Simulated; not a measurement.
System: chalcopyrite CdSnP2. Method: PBEsol-D3(BJ) (PAW).

Numerical settings: plane-wave cutoff 520 eV, 8×8×8 k mesh, Fermi–Dirac smearing 0.01 eV, scalar-relativistic PAW data made under PBE.

The cell is scaled about its equilibrium volume (c/a stays at 1.962):

Shape and atoms are relaxed at each volume.

```tsv
V (Å³/atom)	P (GPa)	direct gap at Γ (eV)
23.346	3.15	0.671
23.833	1.48	0.578
24.319	-0.01	0.488
24.806	-1.34	0.400
25.292	-2.53	0.314
```

A straight line through the gaps at Γ against ln V gives a volume deformation potential dE_g(Γ)/d ln V of -4.5 eV: the gap at Γ widens under compression.

Measured, for comparison: band gap 1.17 eV (temperature not stated, no zero-point or thermal correction, direct or pseudo-direct at Γ; as tabulated in Ghosh et al. (2024), arXiv:2401.16805).

Note: the relaxation could not lower the start's symmetry, so the cell can be a saddle point above a distorted one; the bulk modulus comes from volumes at which shape and atoms were relaxed.

Spin–orbit coupling is not included.

The program is a first-principles code.
